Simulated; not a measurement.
**Question.** KTaO3 (cubic perovskite, Pm-3m) is relaxed with r²SCAN in a plane-wave PAW code. What lattice parameters of the conventional cell result?

**Answer.** a = 3.990 Å.

**Question.** Is it a metal or does it have a gap at this level?

**Answer.** A gap of 2.63 eV, indirect.

Measured, for comparison: gap (eV) 3.64 [indirect; temperature not stated; as given in Burak Himmetoglu, Anderson Janotti, Journal of Physics Condensed Matter (2016), arXiv:1601.06205] against 2.63. The calculation is for a static lattice.

Symmetry was held in the r²SCAN relaxation. No spin polarisation was allowed. Scalar-relativistic: spin–orbit coupling is off unless named, which matters more the heavier the elements.

Potentials: the later of the program's two PAW sets.
